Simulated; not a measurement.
**How the band gap of CdIn₂Te₄ (I-4, No. 82) moves with the method**

The reference, 1.26 eV (measured, temperature not stated, not corrected to a static lattice, our sources range from 1.26 to 1.37; as tabulated in Kim et al. (2020), doi:10.1038/s41597-020-00723-8), is not set against levels without spin–orbit coupling, which matters for this solid.

| level (code) | value (eV) | cell (Å³/atom) |
|---|---|---|
| LDA | 0.99 | 34.10 |
| PBEsol | 0.81 | 34.50 |
| r²SCAN+SOC | 1.38 (direct) | 34.10 |

Computed values are for a static lattice. Spin–orbit coupling is included only where a level's name says +SOC; with heavier elements it mostly lowers gaps and can invert bands.  PBEsol: the gap is read on the k mesh or supercell of the run alone and can be too large. LDA and r²SCAN+SOC values are at the measured cell, with atomic positions known only to two decimals and not relaxed (forces reach 0.43 eV/Å in LDA and 0.56 eV/Å in r²SCAN+SOC); PBEsol is at its own equilibrium cell with relaxed atoms. The difference between LDA and PBEsol therefore mixes geometry with functional and doesn't show the functional's effect alone; the same holds for r²SCAN+SOC against PBEsol. Cutoffs and k meshes differ between the levels. The program's density-functional and Hartree–Fock values are scalar-relativistic unless marked +SOC, with PAW data made under PBE.

The program is an electronic-structure code.
